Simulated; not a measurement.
# BS (doublet): one geometry, many settings at distance B1–S2 = 4.270 Å, part 2 of 3

Gaussian basis; the settings change from run to run. Earlier steps stand in the parts before.

## 5. CCSDT(Q) on ROHF/6-31G

File in.yaml:

```yaml
crystal:
  periodic: [false, false, false]
  atoms:
    - {symbol: B, position_ang: [0.000000, 0.000000, 0.000000]}
    - {symbol: S, position_ang: [0.000000, 0.000000, 4.270000]}
basis:
  gaussian: {orbitals: 6-31G}
magnetization: {spin_polarized: false, initial_magnetization: 1}
correlation: {method: ccsdt_q, electrons: outside_noble_gas}
accuracy: high
output: {forces: true}
```

Launch:

```console
$ dft run in.yaml --threads 1 --pin off --events-out ev --progress --plain --max-ram 2393MiB
```

Output:

```text
Functional definition: HF
  name "HF"
  cite "Fock, Z. Phys. 61, 126 (1930) doi:10.1007/BF01340294"
  parent pbe
  exchange = exact_x
  correlation = 0
428 factors; integrals over basis functions are off by at most 3.7e-9 eV
mean field evaluation 1: about -11478.2830 eV, gradient 1.5e1 eV
mean field evaluation 2: about -11478.2864 eV, gradient 1.5e1 eV
mean field evaluation 4: about -11479.0349 eV, gradient 1.8e1 eV
mean field evaluation 8: about -11478.0965 eV, gradient 1.6e1 eV
mean field evaluation 16: about -11480.7657 eV, gradient 1.4e0 eV
mean field evaluation 32: about -11480.8002 eV, gradient 3.3e-1 eV
mean field evaluation 64: about -11480.0806 eV, gradient 8.9e-1 eV
mean field evaluation 96: about -11480.7947 eV, gradient 1.1e-3 eV
mean field evaluation 128: about -11480.7618 eV, gradient 1.2e-1 eV
mean field evaluation 160: about -11480.7947 eV, gradient 7.1e-3 eV
mean field evaluation 192: about -11480.7830 eV, gradient 1.9e-6 eV
mean field evaluation 224: about -11480.7747 eV, gradient 2.6e-1 eV
mean field evaluation 256: about -11480.8411 eV, gradient 1.4e-1 eV
mean field evaluation 288: about -11480.7947 eV, gradient 7.0e-6 eV
mean field evaluation 320: about -11480.4662 eV, gradient 5.6e0 eV
mean field evaluation 352: about -11480.7947 eV, gradient 1.0e-2 eV
mean field evaluation 384: about -11480.6843 eV, gradient 3.6e0 eV
mean field evaluation 416: about -11480.7636 eV, gradient 7.9e-4 eV
mean field evaluation 448: about -11478.8205 eV, gradient 7.6e-1 eV
mean field evaluation 480: about -11479.6948 eV, gradient 3.4e0 eV
mean field evaluation 512: about -11480.7362 eV, gradient 9.1e-1 eV
mean field evaluation 544: about -11480.8526 eV, gradient 3.3e-1 eV
mean field evaluation 576: about -11480.7636 eV, gradient 2.4e-4 eV
mean field evaluation 608: about -11478.8581 eV, gradient 2.4e-1 eV
mean field evaluation 640: about -11478.9131 eV, gradient 2.4e-1 eV
mean field evaluation 672: about -11478.7735 eV, gradient 1.6e1 eV
mean field evaluation 704: about -11478.5879 eV, gradient 5.9e0 eV
mean field evaluation 736: about -11478.2278 eV, gradient 1.4e1 eV
mean field evaluation 768: about -11480.8462 eV, gradient 1.7e0 eV
mean field evaluation 800: about -11480.7829 eV, gradient 1.4e-1 eV
mean field evaluation 832: about -11480.7466 eV, gradient 2.1e-3 eV
mean field evaluation 864: about -11478.9875 eV, gradient 1.7e0 eV
mean field evaluation 896: about -11480.1209 eV, gradient 1.2e-2 eV
mean field evaluation 928: about -11480.6990 eV, gradient 3.8e0 eV
mean field evaluation 960: about -11480.7467 eV, gradient 2.0e-2 eV
mean field evaluation 992: about -11478.2928 eV, gradient 1.2e1 eV
mean field evaluation 1024: about -11479.0886 eV, gradient 7.8e-1 eV
mean field evaluation 1056: about -11479.0473 eV, gradient 3.7e-1 eV
mean field evaluation 1088: about -11478.8760 eV, gradient 1.8e0 eV
mean field evaluation 1120: about -11478.8441 eV, gradient 4.2e-1 eV
mean field evaluation 1152: about -11480.0687 eV, gradient 8.8e-1 eV
mean field evaluation 1184: about -11480.7322 eV, gradient 3.1e0 eV
mean field evaluation 1216: about -11480.7830 eV, gradient 2.6e-3 eV
mean field evaluation 1248: about -11480.8560 eV, gradient 7.1e-1 eV
mean field evaluation 1280: about -11478.8656 eV, gradient 4.6e-1 eV
mean field evaluation 1312: about -11479.1441 eV, gradient 6.4e0 eV
mean field evaluation 1344: about -11480.8122 eV, gradient 8.8e-1 eV
mean field evaluation 1376: about -11480.7830 eV, gradient 6.6e-3 eV
mean field evaluation 1408: about -11480.7247 eV, gradient 1.6e0 eV
mean field evaluation 1440: about -11479.0512 eV, gradient 7.6e-1 eV
mean field evaluation 1472: about -11479.1203 eV, gradient 1.2e0 eV
mean field -11480.86280033 eV, -421.9139259039 hartree, gradient 1.6e-8 eV, S^2 0.750000; 27 other end points of the search recorded, 0 dependent functions left out
mean field evaluation 1504: about -11482.9897 eV, gradient 5.2e-3 eV
mean field evaluation 1536: about -11480.2004 eV, gradient 2.3e0 eV
mean field evaluation 1568: about -11480.0957 eV, gradient 9.1e-1 eV
mean field evaluation 1600: about -11481.1672 eV, gradient 8.4e0 eV
mean field evaluation 1632: about -11482.9862 eV, gradient 1.5e-1 eV
mean field evaluation 1664: about -11482.9492 eV, gradient 1.9e-1 eV
mean field evaluation 1696: about -11482.9497 eV, gradient 5.8e-3 eV
mean field evaluation 1728: about -11482.9713 eV, gradient 1.6e-6 eV
mean field evaluation 1760: about -11482.9508 eV, gradient 6.5e-2 eV
mean field evaluation 1792: about -11482.9295 eV, gradient 1.0e-1 eV
mean field evaluation 1824: about -11482.5205 eV, gradient 5.1e0 eV
mean field evaluation 1856: about -11482.9823 eV, gradient 3.7e-1 eV
mean field evaluation 1888: about -11482.1773 eV, gradient 1.9e-1 eV
mean field evaluation 1920: about -11482.2314 eV, gradient 3.1e-6 eV
mean field evaluation 1952: about -11482.9642 eV, gradient 2.1e-3 eV
mean field evaluation 1984: about -11480.1209 eV, gradient 2.3e-4 eV
mean field evaluation 2016: about -11479.6855 eV, gradient 1.2e0 eV
mean field evaluation 2048: about -11479.5121 eV, gradient 3.1e-4 eV
determinant -11480.86280033 eV, -421.9139259039 hartree, with singles and doubles -11483.22021587 eV, -422.0005593270 hartree
determinant -11480.79470218 eV, -421.9114233431 hartree, with singles and doubles -11483.20068035 eV, -421.9998414097 hartree
determinant -11480.78302723 eV, -421.9109942964 hartree, with singles and doubles -11483.19494969 eV, -421.9996308120 hartree
determinant -11480.76360814 eV, -421.9102806580 hartree, with singles and doubles -11483.17665431 eV, -421.9989584691 hartree
determinant -11480.74663546 eV, -421.9096569234 hartree, with singles and doubles -11483.16672643 eV, -421.9985936262 hartree
determinant -11480.12091486 eV, -421.8866621158 hartree, with singles and doubles -11483.82784832 eV, -422.0228894075 hartree
determinant -11479.43928992 eV, -421.8616128611 hartree, with singles and doubles -11482.59536628 eV, -421.9775965280 hartree
determinant -11478.91454075 eV, -421.8423286847 hartree, with singles and doubles -11481.77191085 eV, -421.9473350992 hartree
determinant -11480.12091486 eV, -421.8866621158 hartree, with singles and doubles -11484.74941037 eV, -422.0567561883 hartree
mean field evaluation 2080: about -11480.1209 eV, gradient 6.8e-8 eV
determinant -11478.82017877 eV, -421.8388609460 hartree, with singles and doubles -11483.88392918 eV, -422.0249503414 hartree
determinant -11478.82017877 eV, -421.8388609460 hartree, with singles and doubles -11484.74756708 eV, -422.0566884485 hartree
unrestricted determinant -11482.98972968 eV, -421.9920891157 hartree, S^2 1.7430
6 core orbitals not correlated: weight in the atoms' cores, before any rotation towards them, 1.000 or more for the frozen orbitals, at most 0.000 for the correlated occupied ones
reference -11480.12091486 eV, -421.8866621158 hartree; 5, 4 occupied and 11, 12 virtual orbitals, 428 factors
second order -2.64895562 eV of doubles, -0.01035735 eV of singles
cycle   1  -4.62848759 eV  change    7.9e-6 eV  update   2.7e-2
cycle   2  -4.66652693 eV  change   -3.8e-2 eV  update   1.4e-2
cycle   3  -4.66436098 eV  change    2.2e-3 eV  update   9.7e-3
cycle   4  -4.66557596 eV  change   -1.2e-3 eV  update   7.5e-3
cycle   5  -4.66506633 eV  change    5.1e-4 eV  update   7.4e-3
cycle   6  -4.66203797 eV  change    3.0e-3 eV  update   7.4e-3
cycle   7  -4.66406319 eV  change   -2.0e-3 eV  update   6.8e-3
cycle   8  -4.67203567 eV  change   -8.0e-3 eV  update   6.2e-3
cycle   9  -4.66813999 eV  change    3.9e-3 eV  update   6.3e-3
cycle  10  -4.67644370 eV  change   -8.3e-3 eV  update   5.1e-3
cycle  11  -4.66507985 eV  change    1.1e-2 eV  update   4.6e-3
cycle  12  -4.67556826 eV  change   -1.0e-2 eV  update   5.4e-3
cycle  13  -4.67175326 eV  change    3.8e-3 eV  update   3.7e-3
cycle  14  -4.67619199 eV  change   -4.4e-3 eV  update   4.0e-3
cycle  15  -4.67730108 eV  change   -1.1e-3 eV  update   3.1e-3
cycle  16  -4.67955010 eV  change   -2.2e-3 eV  update   2.9e-3
cycle  17  -4.68486102 eV  change   -5.3e-3 eV  update   2.6e-3
cycle  18  -4.68664717 eV  change   -1.8e-3 eV  update   3.7e-3
cycle  19  -4.68457799 eV  change    2.1e-3 eV  update   4.1e-3
cycle  20  -4.67849207 eV  change    6.1e-3 eV  update   3.2e-3
cycle  21  -4.67731459 eV  change    1.2e-3 eV  update   2.7e-3
cycle  22  -4.67360739 eV  change    3.7e-3 eV  update   3.3e-3
cycle  23  -4.68081120 eV  change   -7.2e-3 eV  update   4.5e-3
cycle  24  -4.67692810 eV  change    3.9e-3 eV  update   2.3e-3
cycle  25  -4.67955780 eV  change   -2.6e-3 eV  update   2.7e-3
cycle  26  -4.67960264 eV  change   -4.5e-5 eV  update   2.3e-3
cycle  27  -4.67938280 eV  change    2.2e-4 eV  update   2.3e-3
cycle  28  -4.67920958 eV  change    1.7e-4 eV  update   2.3e-3
cycle  29  -4.67910144 eV  change    1.1e-4 eV  update   2.3e-3
cycle  30  -4.67959347 eV  change   -4.9e-4 eV  update   2.3e-3
cycle  31  -4.67986887 eV  change   -2.8e-4 eV  update   2.3e-3
cycle  32  -4.67996468 eV  change   -9.6e-5 eV  update   2.3e-3
cycle  33  -4.67998647 eV  change   -2.2e-5 eV  update   2.3e-3
cycle  34  -4.68003161 eV  change   -4.5e-5 eV  update   2.2e-3
cycle  35  -4.67996612 eV  change    6.5e-5 eV  update   2.2e-3
cycle  36  -4.67977342 eV  change    1.9e-4 eV  update   2.2e-3
cycle  37  -4.68028452 eV  change   -5.1e-4 eV  update   2.2e-3
cycle  38  -4.68002298 eV  change    2.6e-4 eV  update   2.3e-3
cycle  39  -4.68013497 eV  change   -1.1e-4 eV  update   2.3e-3
cycle  40  -4.68009752 eV  change    3.7e-5 eV  update   2.4e-3
cycle  41  -4.68024700 eV  change   -1.5e-4 eV  update   2.3e-3
cycle  42  -4.68026583 eV  change   -1.9e-5 eV  update   2.3e-3
cycle  43  -4.68032397 eV  change   -5.8e-5 eV  update   2.3e-3
cycle  44  -4.68022318 eV  change    1.0e-4 eV  update   2.2e-3
cycle  45  -4.68012363 eV  change    1.0e-4 eV  update   2.3e-3
cycle  46  -4.67981709 eV  change    3.1e-4 eV  update   2.6e-3
cycle  47  -4.67990589 eV  change   -8.9e-5 eV  update   2.4e-3
cycle  48  -4.67969270 eV  change    2.1e-4 eV  update   2.2e-3
cycle  49  -4.67998995 eV  change   -3.0e-4 eV  update   2.3e-3
cycle  50  -4.68091810 eV  change   -9.3e-4 eV  update   3.0e-3
cycle  51  -4.68129119 eV  change   -3.7e-4 eV  update   2.6e-3
cycle  52  -4.68066694 eV  change    6.2e-4 eV  update   2.3e-3
cycle  53  -4.68106707 eV  change   -4.0e-4 eV  update   2.4e-3
cycle  54  -4.68105844 eV  change    8.6e-6 eV  update   2.2e-3
cycle  55  -4.68094524 eV  change    1.1e-4 eV  update   2.3e-3
cycle  56  -4.68096111 eV  change   -1.6e-5 eV  update   2.6e-3
cycle  57  -4.68060967 eV  change    3.5e-4 eV  update   2.2e-3
cycle  58  -4.68075464 eV  change   -1.4e-4 eV  update   2.7e-3
cycle  59  -4.68032009 eV  change    4.3e-4 eV  update   2.2e-3
cycle  60  -4.68014112 eV  change    1.8e-4 eV  update   2.5e-3
cycle  61  -4.68030701 eV  change   -1.7e-4 eV  update   3.4e-3
cycle  62  -4.68034296 eV  change   -3.6e-5 eV  update   2.2e-3
cycle  63  -4.68101002 eV  change   -6.7e-4 eV  update   2.6e-3
cycle  64  -4.68155758 eV  change   -5.5e-4 eV  update   3.3e-3
cycle  65  -4.68153398 eV  change    2.4e-5 eV  update   4.0e-3
cycle  66  -4.68079142 eV  change    7.4e-4 eV  update   5.4e-3
cycle  67  -4.68071760 eV  change    7.4e-5 eV  update   8.5e-3
cycle  68  -4.68050634 eV  change    2.1e-4 eV  update   6.9e-3
cycle  69  -4.68049438 eV  change    1.2e-5 eV  update   4.6e-3
cycle  70  -4.68052229 eV  change   -2.8e-5 eV  update   5.6e-3
cycle  71  -4.68087009 eV  change   -3.5e-4 eV  update   5.5e-3
cycle  72  -4.68098079 eV  change   -1.1e-4 eV  update   3.7e-3
cycle  73  -4.68113783 eV  change   -1.6e-4 eV  update   4.5e-3
cycle  74  -4.68134771 eV  change   -2.1e-4 eV  update   3.9e-3
cycle  75  -4.68141183 eV  change   -6.4e-5 eV  update   2.4e-3
cycle  76  -4.68127999 eV  change    1.3e-4 eV  update   4.2e-3
cycle  77  -4.68114586 eV  change    1.3e-4 eV  update   2.4e-3
cycle  78  -4.68158606 eV  change   -4.4e-4 eV  update   2.7e-3
cycle  79  -4.68318440 eV  change   -1.6e-3 eV  update   1.0e-2
cycle  80  -4.68467314 eV  change   -1.5e-3 eV  update   7.7e-3
cycle  81  -4.68392500 eV  change    7.5e-4 eV  update   3.7e-3
cycle  82  -4.68922981 eV  change   -5.3e-3 eV  update   2.9e-3
cycle  83  -4.68295709 eV  change    6.3e-3 eV  update   5.1e-3
cycle  84  -4.70373536 eV  change   -2.1e-2 eV  update   7.1e-3
cycle  85  -4.69645637 eV  change    7.3e-3 eV  update   2.3e-2
cycle  86  -4.68342482 eV  change    1.3e-2 eV  update   1.4e-2
cycle  87  -4.67842504 eV  change    5.0e-3 eV  update   5.1e-3
cycle  88  -4.67817321 eV  change    2.5e-4 eV  update   1.9e-2
cycle  89  -4.69175956 eV  change   -1.4e-2 eV  update   6.9e-3
cycle  90  -4.64145575 eV  change    5.0e-2 eV  update   7.5e-3
cycle  91  -4.71296534 eV  change   -7.2e-2 eV  update   1.4e-2
cycle  92  -4.66491630 eV  change    4.8e-2 eV  update   6.2e-3
cycle  93  -4.69891627 eV  change   -3.4e-2 eV  update   7.1e-3
cycle  94  -4.66965206 eV  change    2.9e-2 eV  update   2.9e-3
cycle  95  -4.67491279 eV  change   -5.3e-3 eV  update   7.9e-3
cycle  96  -4.70827262 eV  change   -3.3e-2 eV  update   6.1e-3
cycle  97  -4.69478461 eV  change    1.3e-2 eV  update   8.4e-3
cycle  98  -4.68496815 eV  change    9.8e-3 eV  update   1.6e-2
cycle  99  -4.68504161 eV  change   -7.3e-5 eV  update   7.4e-3
cycle 100  -4.69189356 eV  change   -6.9e-3 eV  update   7.1e-3
cycle 101  -4.68737862 eV  change    4.5e-3 eV  update   2.3e-3
cycle 102  -4.68687788 eV  change    5.0e-4 eV  update   1.2e-2
cycle 103  -4.68989153 eV  change   -3.0e-3 eV  update   2.2e-3
cycle 104  -4.68929443 eV  change    6.0e-4 eV  update   1.2e-3
cycle 105  -4.69032127 eV  change   -1.0e-3 eV  update   2.4e-3
cycle 106  -4.68983476 eV  change    4.9e-4 eV  update   3.1e-4
cycle 107  -4.69003468 eV  change   -2.0e-4 eV  update   1.9e-4
cycle 108  -4.69015905 eV  change   -1.2e-4 eV  update   1.6e-4
cycle 109  -4.68977322 eV  change    3.9e-4 eV  update   2.3e-4
cycle 110  -4.68986530 eV  change   -9.2e-5 eV  update   5.3e-4
cycle 111  -4.69006863 eV  change   -2.0e-4 eV  update   6.0e-4
cycle 112  -4.69001323 eV  change    5.5e-5 eV  update   3.2e-4
cycle 113  -4.68996104 eV  change    5.2e-5 eV  update   1.0e-4
cycle 114  -4.68996259 eV  change   -1.5e-6 eV  update   1.6e-4
cycle 115  -4.68994756 eV  change    1.5e-5 eV  update   1.4e-4
cycle 116  -4.68995240 eV  change   -4.8e-6 eV  update   8.3e-5
cycle 117  -4.68998470 eV  change   -3.2e-5 eV  update   7.1e-5
cycle 118  -4.69002186 eV  change   -3.7e-5 eV  update   3.4e-4
cycle 119  -4.69004559 eV  change   -2.4e-5 eV  update   1.3e-4
cycle 120  -4.69007905 eV  change   -3.3e-5 eV  update   6.8e-5
cycle 121  -4.69008477 eV  change   -5.7e-6 eV  update   2.4e-4
cycle 122  -4.69008252 eV  change    2.3e-6 eV  update   2.7e-4
cycle 123  -4.69005840 eV  change    2.4e-5 eV  update   8.0e-5
cycle 124  -4.69005340 eV  change    5.0e-6 eV  update   2.7e-4
cycle 125  -4.69004760 eV  change    5.8e-6 eV  update   5.8e-5
cycle 126  -4.69003396 eV  change    1.4e-5 eV  update   6.6e-5
cycle 127  -4.69003310 eV  change    8.6e-7 eV  update   1.8e-4
cycle 128  -4.69002973 eV  change    3.4e-6 eV  update   9.3e-5
cycle 129  -4.69002223 eV  change    7.5e-6 eV  update   5.8e-5
cycle 130  -4.69000760 eV  change    1.5e-5 eV  update   3.6e-4
cycle 131  -4.68999380 eV  change    1.4e-5 eV  update   4.8e-5
cycle 132  -4.68997682 eV  change    1.7e-5 eV  update   4.7e-5
cycle 133  -4.68996762 eV  change    9.2e-6 eV  update   7.9e-5
cycle 134  -4.68995691 eV  change    1.1e-5 eV  update   2.5e-5
cycle 135  -4.68995624 eV  change    6.7e-7 eV  update   5.1e-5
cycle 136  -4.68995272 eV  change    3.5e-6 eV  update   9.2e-6
cycle 137  -4.68995309 eV  change   -3.7e-7 eV  update   1.9e-5
cycle 138  -4.68995219 eV  change    9.0e-7 eV  update   1.7e-5
cycle 139  -4.68995133 eV  change    8.6e-7 eV  update   1.6e-5
cycle 140  -4.68995062 eV  change    7.1e-7 eV  update   2.4e-5
cycle 141  -4.68995045 eV  change    1.7e-7 eV  update   1.6e-5
cycle 142  -4.68995042 eV  change    2.6e-8 eV  update   3.7e-5
cycle 143  -4.68995072 eV  change   -3.0e-7 eV  update   1.8e-5
cycle 144  -4.68995276 eV  change   -2.0e-6 eV  update   1.8e-5
cycle 145  -4.68995447 eV  change   -1.7e-6 eV  update   1.4e-5
cycle 146  -4.68995526 eV  change   -7.9e-7 eV  update   4.1e-6
cycle 147  -4.68995553 eV  change   -2.7e-7 eV  update   3.6e-6
cycle 148  -4.68995557 eV  change   -3.4e-8 eV  update   6.8e-6
cycle 149  -4.68995542 eV  change    1.5e-7 eV  update   8.0e-7
cycle 150  -4.68995533 eV  change    9.2e-8 eV  update   1.6e-6
cycle 151  -4.68995515 eV  change    1.8e-7 eV  update   6.3e-6
cycle 152  -4.68995531 eV  change   -1.6e-7 eV  update   2.2e-6
cycle 153  -4.68995532 eV  change   -1.1e-8 eV  update   1.1e-5
cycle 154  -4.68995537 eV  change   -5.3e-8 eV  update   7.7e-7
cycle 155  -4.68995561 eV  change   -2.4e-7 eV  update   2.4e-6
cycle 156  -4.68995558 eV  change    3.6e-8 eV  update   3.8e-6
cycle 157  -4.68995554 eV  change    4.0e-8 eV  update   1.3e-6
cycle 158  -4.68995546 eV  change    8.0e-8 eV  update   5.6e-7
cycle 159  -4.68995555 eV  change   -9.0e-8 eV  update   7.9e-6
cycle 160  -4.68995571 eV  change   -1.6e-7 eV  update   1.6e-6
cycle 161  -4.68995583 eV  change   -1.2e-7 eV  update   4.5e-6
cycle 162  -4.68995595 eV  change   -1.2e-7 eV  update   1.4e-6
cycle 163  -4.68995615 eV  change   -2.0e-7 eV  update   2.0e-6
cycle 164  -4.68995631 eV  change   -1.6e-7 eV  update   2.0e-7
cycle 165  -4.68995636 eV  change   -5.6e-8 eV  update   3.8e-6
cycle 166  -4.68995640 eV  change   -4.0e-8 eV  update   8.5e-7
cycle 167  -4.68995645 eV  change   -5.2e-8 eV  update   2.5e-6
cycle 168  -4.68995641 eV  change    4.0e-8 eV  update   1.6e-7
cycle 169  -4.68995646 eV  change   -4.2e-8 eV  update   2.9e-7
cycle 170  -4.68995645 eV  change    9.7e-9 eV  update   1.7e-6
cycle 171  -4.68995650 eV  change   -5.4e-8 eV  update   1.4e-6
cycle 172  -4.68995653 eV  change   -2.7e-8 eV  update   9.1e-7
cycle 173  -4.68995656 eV  change   -3.3e-8 eV  update   6.4e-7
cycle 174  -4.68995656 eV  change    1.5e-9 eV  update   1.2e-6
cycle 175  -4.68995655 eV  change    6.6e-9 eV  update   1.3e-7
cycle 176  -4.68995654 eV  change    1.3e-8 eV  update   6.5e-7
cycle 177  -4.68995653 eV  change    7.2e-9 eV  update   1.9e-7
cycle 178  -4.68995652 eV  change    9.9e-9 eV  update   3.0e-7
cycle 179  -4.68995651 eV  change    1.6e-8 eV  update   9.5e-8
cycle 180  -4.68995649 eV  change    1.3e-8 eV  update   2.2e-8
cycle 181  -4.68995649 eV  change    5.7e-9 eV  update   4.5e-7
cycle 182  -4.68995649 eV  change   -2.1e-9 eV  update   2.2e-7
cycle 183  -4.68995650 eV  change   -5.5e-9 eV  update   2.8e-7
cycle 184  -4.68995651 eV  change   -9.5e-9 eV  update   1.8e-7
cycle 185  -4.68995651 eV  change   -8.0e-9 eV  update   2.9e-7
cycle 186  -4.68995652 eV  change   -5.1e-9 eV  update   7.9e-8
cycle 187  -4.68995652 eV  change   -1.3e-9 eV  update   2.8e-7
cycle 188  -4.68995652 eV  change    1.9e-9 eV  update   8.6e-8
cycle 189  -4.68995652 eV  change   7.1e-10 eV  update   1.7e-8
cycle 190  -4.68995651 eV  change    6.5e-9 eV  update   1.0e-7
cycle 191  -4.68995651 eV  change    3.6e-9 eV  update   1.3e-8
cycle 192  -4.68995650 eV  change    2.1e-9 eV  update   1.3e-7
cycle 193  -4.68995650 eV  change   1.6e-10 eV  update   2.4e-8
cycle 194  -4.68995650 eV  change   3.0e-10 eV  update   2.4e-8
cycle 195  -4.68995650 eV  change  -7.7e-11 eV  update   2.8e-8
cycle 196  -4.68995651 eV  change  -9.2e-10 eV  update   9.3e-8
cycle 197  -4.68995651 eV  change   2.7e-12 eV  update   6.4e-8
cycle 198  -4.68995651 eV  change   9.2e-11 eV  update   9.4e-8
cycle 199  -4.68995651 eV  change  -1.0e-10 eV  update   3.3e-8
cycle 200  -4.68995650 eV  change   5.8e-10 eV  update   4.2e-8
cycle 201  -4.68995650 eV  change    1.3e-9 eV  update   1.5e-7
cycle 202  -4.68995650 eV  change    2.3e-9 eV  update   9.9e-8
cycle 203  -4.68995650 eV  change    2.5e-9 eV  update   1.3e-7
cycle 204  -4.68995650 eV  change    1.3e-9 eV  update   5.3e-8
cycle 205  -4.68995650 eV  change    2.2e-9 eV  update   2.0e-7
cycle 206  -4.68995649 eV  change    1.2e-9 eV  update   8.8e-8
cycle 207  -4.68995649 eV  change    1.1e-9 eV  update   3.4e-8
cycle 208  -4.68995649 eV  change   5.8e-10 eV  update   7.9e-8
cycle 209  -4.68995649 eV  change   7.2e-10 eV  update   4.7e-8
cycle 210  -4.68995649 eV  change   6.5e-10 eV  update   7.9e-8
cycle 211  -4.68995649 eV  change   9.6e-10 eV  update   2.6e-9
cycle 212  -4.68995649 eV  change   8.5e-10 eV  update   5.2e-8
cycle 213  -4.68995649 eV  change   8.6e-10 eV  update   2.0e-8
cycle 214  -4.68995649 eV  change    1.5e-9 eV  update   4.9e-8
cycle 215  -4.68995649 eV  change   9.1e-10 eV  update   2.5e-8
cycle 216  -4.68995648 eV  change    1.4e-9 eV  update   1.6e-8
cycle 217  -4.68995648 eV  change   2.2e-11 eV  update   2.9e-8
cycle 218  -4.68995648 eV  change  -3.1e-11 eV  update   2.6e-8
cycle 219  -4.68995648 eV  change  -2.5e-10 eV  update   2.7e-8
cycle 220  -4.68995648 eV  change  -1.4e-10 eV  update   1.2e-8
cycle 221  -4.68995649 eV  change  -9.5e-11 eV  update   1.7e-8
cycle 222  -4.68995649 eV  change  -4.4e-10 eV  update   6.5e-9
cycle 223  -4.68995649 eV  change  -2.9e-11 eV  update   2.0e-8
cycle 224  -4.68995649 eV  change  -2.0e-10 eV  update   3.3e-9
cycle 225  -4.68995649 eV  change   6.1e-11 eV  update   1.1e-9
cycle 226  -4.68995649 eV  change  -1.1e-10 eV  update   5.6e-9
cycle 227  -4.68995649 eV  change   8.2e-12 eV  update   1.8e-9
cycle 228  -4.68995649 eV  change   4.2e-11 eV  update   2.6e-9
cycle 229  -4.68995649 eV  change  -3.1e-11 eV  update  2.3e-10
cycle 230  -4.68995649 eV  change  -4.8e-11 eV  update   4.4e-9
cycle 231  -4.68995649 eV  change  -1.2e-10 eV  update  3.5e-10
cycle 232  -4.68995649 eV  change  -3.4e-11 eV  update   6.8e-9
cycle 233  -4.68995649 eV  change   3.1e-12 eV  update  6.1e-10
cycle 234  -4.68995649 eV  change  -2.0e-11 eV  update   2.0e-9
cycle 235  -4.68995649 eV  change  -7.6e-12 eV  update   2.8e-9
cycle 236  -4.68995649 eV  change   3.2e-12 eV  update  1.5e-10
perturbative correction 0.02030058 eV, 0.0007460324 hartree
WARN: these amplitudes may be one of several solutions (largest doubles amplitude 0.87, level shift 3.80 eV)
the calculation of the forces begins
Total energy: -11484.79057077 eV, -422.0582688053 hartree
Atom 0 at     0.000000     0.000000     0.000000 Å, force     0.000000     0.000000     0.299708 eV/Å
Atom 1 at     0.000000     0.000000     4.270000 Å, force    -0.000000    -0.000000    -0.299708 eV/Å
Dipole moment:     0.000000     0.000000    -0.096607 e Å
```

Wall time 35 s (1 thread of Arm Neoverse V2, shared host).

From the report: correlation -4.6697 eV; T1 0.199; largest double amplitude 0.87. The report flags that the cluster equations may have other roots.

(Continued in part 3 of 3.)
